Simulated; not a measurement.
# Point defect: C interstitial in BP

Method: DFT PBE, scalar-relativistic, plane waves, PAW. (420 eV cutoff, 2×2×2 k-mesh, shifted by half a step, Gaussian smearing of 0.01 eV, collinear spin in charge +1, +3 alone)

Host crystal, relaxed:

```
CELL_PARAMETERS angstrom
3.19974 0.00000 0.00000
-1.59987 2.77106 0.00000
0.00000 0.00000 5.30562
ATOMIC_POSITIONS crystal
B 0.66667 0.33333 0.50038
B 0.33333 0.66667 0.00038
P 0.66667 0.33333 0.87462
P 0.33333 0.66667 0.37462
```

Supercell of 36 atoms, rows in host cell vectors: 1 -1 1; 1 2 1; -2 -1 1. Atoms relax at the host's cell from a start displaced at random by 0.06 Å near the defect, so other minima may exist. The cell is small, so energies carry finite-size errors of tenths of an eV. The host's Kohn–Sham gap is 1.08 eV. Atoms are taken from and returned to the elements' standard states. Charged cells are corrected for image charges with the computed static dielectric tensor (mean 9.2) and aligned with the host's potential at far atoms (alignment terms reach 0.43 eV; the program doubts the alignment in some charges, where it is up to 0.43 eV). No band-filling term is added, and the Fermi level counts from the host's valence band top.

Starting moments were lost in some runs.

Defect: C interstitial set at (0.000, 0.000, 0.208) of the host cell. In charges +3, +2, +1, 0 some atom moved by up to 1.7 Å, so the relaxed defect can differ in kind from the start. Before relaxation its nearest neighbours are 3 P at 2.05 Å, 3 B at 2.15 Å, 3 B at 2.41 Å.

| charge | E_f at the valence band top (eV) | over the neutral state (eV) | moment (μB) | largest move (Å) | atoms near the site |
| --- | --- | --- | --- | --- | --- |
| +3 | 8.38 | 2.42 | 0.00 | 1.60 | 1 B at 1.52 Å, 1 B at 1.55 Å, 1 P at 1.70 Å |
| +2 | 6.92 | 0.96 | 0.00 | 1.60 | 1 B at 1.51 Å, 1 B at 1.55 Å, 1 P at 1.70 Å |
| +1 | 6.19 | 0.22 | 0.00 | 1.66 | 1 B at 1.54 Å, 1 B at 1.57 Å, 1 P at 1.69 Å |
| 0 | 5.96 | 0.00 | 0.00 | 1.64 | 1 B at 1.54 Å, 1 B at 1.57 Å, 1 P at 1.68 Å |

Among the charges computed the stable one is 0 at the valence band top and stays so across the gap. In charge +3, +1, 0 the cell has partly filled bands: a level of the defect may be part filled, the carrier may sit in the host's bands, or levels may cross between the k points, so transitions that involve it are doubtful. Other sites of the defect weren't tried.

Timing: 8 of the runs behind this (inputs of 4 to 37 atoms) took 0.82 s to 3.5 min of wall time each (median 46 s), on 1 to 8 threads of Arm Neoverse V1 (where recorded). For example: PBE single point (36 atoms), 3.5 s on 4 threads; PBE relaxation (4 runs, 37 atoms), 85 s to 3.5 min each on 4 threads. Launch command of the longest: `dft run input.yaml --threads 4 --pin off --max-ram 10240MiB --backend cpu --events-out ev --progress --plain --runs-dir out`. Each time covers all that its run computed. Some machines were shared, and the program was a development build.
